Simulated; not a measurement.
GaSb:
Space group F-43m (No. 216); a = 6.1120 Å, b = 6.1120 Å, c = 6.1120 Å, α = 90.00°, β = 90.00°, γ = 90.00°

```csv
atom,site,symmetry,x,y,z
Ga,4a,-43m,0.0000,0.0000,0.0000
Sb,4d,-43m,0.7500,0.7500,0.7500
```
(The calculation used a cell of 2 atoms; values per cell refer to that cell.)

Relaxed with PBEsol.

**Question.** Decompose the optical modes at the zone centre into irreducible representations, and say which are infrared and Raman allowed.

**Answer.** Point group -43m: Γ_opt = T2. Infrared: T2. Raman: T2.

**Question.** Assign frequencies (DFPT, PBEsol in a plane-wave PAW code).

**Answer.** T2 219 cm⁻¹.

The cell was relaxed with PBEsol under the symmetry of its start. The measured gap is 0.84 eV (E0, Γ; static lattice; as given in arXiv:2302.06325), which this level misses. As this level gives no gap, phonon frequencies hold no LO–TO term and depend on the k-mesh and smearing (Fermi–Dirac, 0.1 eV here). Scalar-relativistic: spin–orbit coupling is off unless named, which matters more the heavier the elements.

Potentials: the earlier of the program's two PAW sets. The files were generated under PBE; for other functionals the program regenerates the frozen cores, and for LDA and PBEsol the local potential too.
